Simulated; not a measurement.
RuS2 in space group Pa-3 (No. 205; Ru on 4a, S on 8c), the unnamed program at the PBE level (PAW), all energies at zero smearing, with the estimated change up to a 700 eV cutoff added, with one set of potentials and settings (totals compare only within such a set). Cell of 12 atoms (4 Ru, 8 S): -30738.198 eV.

```json
[
 {"element": "Ru", "reference phase": "P6_3/mmc, 2 atoms in the cell", "E (eV/atom)": "-5878.7331"},
 {"element": "S", "reference phase": "Fddd, 32 atoms in the cell", "E (eV/atom)": "-902.0602"}
]
```

Formation energy per atom, worked out: (-30738.198 − 4×(-5878.7331) − 8×(-902.0602))/12 = -0.565 eV/atom (-55 kJ per mol of atoms), at 0 K, without zero-point energy or fitted corrections.

Measured, for comparison: ΔH_f (eV/atom) -0.71 [room temperature; 298 K; as given in Amanda Wang, Ryan Kingsbury, Matthew McDermott et al., Scientific Reports (2021), doi:10.1038/s41598-021-94550-5] against -0.57. The calculation is for a static lattice.

The cell was relaxed with PBE under the symmetry of its start. No spin polarisation was allowed. The references are the lowest solids computed at this level, not always the standard phases.

Potentials: the earlier of the program's two PAW sets.
